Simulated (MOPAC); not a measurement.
A run for MOPAC: AM1 on CH4 (SMILES C).

```
AM1 1SCF PRECISE CHARGE=0 THREADS=1
CH4

C      0.00921336 1    -0.06723437 1     0.19097256 1
H     -0.35869810 1     0.61287556 1     0.95730673 1
H     -0.43650266 1    -1.05181114 1     0.33060710 1
H     -0.25914949 1     0.31170942 1    -0.79431912 1
H      1.09373677 1    -0.14630387 1     0.26221970 1
```

Output:

```
*******************************************************************************
 **                                                                           **
 **                              MOPAC v23.2.5                                **
 **                                                                           **
 *******************************************************************************
 ** MOPAC's Digital Object Identifier: https://doi.org/10.5281/zenodo.6511958 **
 **                                                                           **
 ** Please cite the open-source release paper for use of this MOPAC version:  **
 ** J. E. Moussa and J. J. P. Stewart (2026)                                  **
 ** MOPAC: An open-source semiempirical molecular orbital program             **
 ** J. Open Source Softw., 11(119), 8025, https://doi.org/10.21105/joss.08025 **
 *******************************************************************************

                              AM1 CALCULATION RESULTS

 *******************************************************************************
 *  AM1        - The AM1 Hamiltonian to be used
 *
 *
 *
 *                 CHARGE ON SYSTEM = 0
 *
 *
 *
 *  PRECISE    - TIGHTER CRITERIA TO BE USED
 *  1SCF       - DO 1 SCF AND THEN STOP
 *  THREADS=1  - MULTI-THREADING NOT USED
 *  T=         - A TIME OF 172800.0 SECONDS REQUESTED
 *  DUMP=N     - RESTART FILE WRITTEN EVERY 7200.0 SECONDS REQUESTED
 *******************************************************************************
AM1 1SCF PRECISE CHARGE=0 THREADS=1
 CH4

   ATOM   CHEMICAL          X               Y               Z
  NUMBER   SYMBOL      (ANGSTROMS)     (ANGSTROMS)     (ANGSTROMS)

     1       C          0.00921336  *  -0.06723437  *   0.19097256  *
     2       H         -0.35869810  *   0.61287556  *   0.95730673  *
     3       H         -0.43650266  *  -1.05181114  *   0.33060710  *
     4       H         -0.25914949  *   0.31170942  *  -0.79431912  *
     5       H          1.09373677  *  -0.14630387  *   0.26221970  *



          CARTESIAN COORDINATES

    NO.       ATOM           X           Y           Z

     1         C          0.0092     -0.0672      0.1910
     2         H         -0.3587      0.6129      0.9573
     3         H         -0.4365     -1.0518      0.3306
     4         H         -0.2591      0.3117     -0.7943
     5         H          1.0937     -0.1463      0.2622

  H: (AM1): M.J.S. DEWAR ET AL, J. AM. CHEM. SOC. 107 3902-3909 (1985)
  C: (AM1): M.J.S. DEWAR ET AL, J. AM. CHEM. SOC. 107 3902-3909 (1985)

           Empirical Formula: C H4  =     5 atoms



      MOLECULAR POINT GROUP   :   Cs


      RHF CALCULATION, NO. OF DOUBLY OCCUPIED LEVELS = 4


 -------------------------------------------------------------------------------
 AM1 1SCF PRECISE CHARGE=0 THREADS=1
 CH4



     1SCF WAS SPECIFIED, SO BFGS WAS NOT USED
     SCF FIELD WAS ACHIEVED


                              AM1 CALCULATION
                                                       MOPAC v23.2.5 Linux




          FINAL HEAT OF FORMATION =         -7.87933 KCAL/MOL =     -32.96712 KJ/MOL


          COSMO AREA              =         54.91 SQUARE ANGSTROMS
          COSMO VOLUME            =         37.14 CUBIC ANGSTROMS

          IONIZATION POTENTIAL    =         13.411650 EV
          HOMO LUMO ENERGIES (EV) =        -13.412  4.739
          NO. OF FILLED LEVELS    =          4
          MOLECULAR WEIGHT        =         16.0426         POINT GROUP:  Cs

          MOLECULAR DIMENSIONS (Angstroms)

            Atom       Atom       Distance
            H     3    H     2     1.78045
            H     5    H     4     1.77661
            H     4    H     2     1.25836


          SCF CALCULATIONS        =          1





   ATOM   CHEMICAL          X               Y               Z
  NUMBER   SYMBOL      (ANGSTROMS)     (ANGSTROMS)     (ANGSTROMS)

     1       C          0.00921336  *  -0.06723437  *   0.19097256  *
     2       H         -0.35869810  *   0.61287556  *   0.95730673  *
     3       H         -0.43650266  *  -1.05181114  *   0.33060710  *
     4       H         -0.25914949  *   0.31170942  *  -0.79431912  *
     5       H          1.09373677  *  -0.14630387  *   0.26221970  *

                             CARTESIAN COORDINATES

   1    C        0.009213360    -0.067234370     0.190972560
   2    H       -0.358698100     0.612875560     0.957306730
   3    H       -0.436502660    -1.051811140     0.330607100
   4    H       -0.259149490     0.311709420    -0.794319120
   5    H        1.093736770    -0.146303870     0.262219700


           Empirical Formula: C H4  =     5 atoms



      MOLECULAR POINT GROUP   :   Cs


                  EIGENVALUES
 -29.32123 -13.43886 -13.42185 -13.41165   4.73934   4.74427   4.75677   5.37445


              NET ATOMIC CHARGES AND DIPOLE CONTRIBUTIONS

  ATOM NO.   TYPE          CHARGE      No. of ELECS.   s-Pop       p-Pop
    1          C          -0.262065        4.2621     1.21738     3.04469
    2          H           0.066095        0.9339     0.93391
    3          H           0.065418        0.9346     0.93458
    4          H           0.065153        0.9348     0.93485
    5          H           0.065399        0.9346     0.93460
 DIPOLE           X         Y         Z       TOTAL
 POINT-CHG.    -0.000     0.000     0.001     0.001
 HYBRID         0.001    -0.001    -0.003     0.003
 SUM            0.000    -0.001    -0.002     0.002


          ATOMIC ORBITAL ELECTRON POPULATIONS

     Atom    s        px        py        pz
    1  C   1.21738   1.01492   1.01497   1.01480
    2  H   0.93391
    3  H   0.93458
    4  H   0.93485
    5  H   0.93460

 **********************
 *                    *
 * JOB ENDED NORMALLY *
 *                    *
 **********************




 == MOPAC DONE ==
```

The run finished.

Cost: roughly 0.020 core-seconds.
